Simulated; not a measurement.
Results of RPBE (PAW) for tetradymite Bi₂Se₃.

Numerical settings: plane-wave cutoff 520 eV, 10×10×10 k mesh, Fermi–Dirac smearing 0.01 eV, scalar-relativistic PAW data made under PBE.

Cell (measured lattice):

```cif
data_Bi6Se9
_chemical_formula_sum 'Bi6 Se9'
_space_group_name_H-M_alt 'R-3m :H'
_space_group_IT_number 166
_space_group_name_Hall '-R 3 2"'
_cell_length_a 4.14300
_cell_length_b 4.14300
_cell_length_c 28.63600
_cell_angle_alpha 90.000
_cell_angle_beta 90.000
_cell_angle_gamma 120.000
loop_
_atom_site_label
_atom_site_type_symbol
_atom_site_symmetry_multiplicity
_atom_site_Wyckoff_symbol
_atom_site_fract_x
_atom_site_fract_y
_atom_site_fract_z
_atom_site_occupancy
Bi1 Bi 6 c 0.00000 0.00000 0.40080 1
Se1 Se 3 a 0.00000 0.00000 0.00000 1
Se2 Se 6 c 0.00000 0.00000 0.21170 1
```
(The calculation used a cell of 5 atoms; values per cell refer to that cell.)

Problem. Predict the band gap.

Solution. 
- band gap = 0.29 eV

Measured, for comparison: band gap 0.3 eV (temperature not stated, no zero-point or thermal correction; as tabulated in Park and Ryu (2016), arXiv:1610.06451).

Note: cell and atoms aren't relaxed at this level (largest force component 0.16 eV/Å, pressure 4.2 GPa).

Spin–orbit coupling is not included. In Bi₂Se₃ it is strong and inverts the band edges at Γ, so the computed gap is of another nature than the measured one, and their closeness is accidental.

The computed numbers hold no vibrational or temperature effects.

Cost on a shared machine: about 80 core-seconds (a rough figure).

The program is a first-principles code.
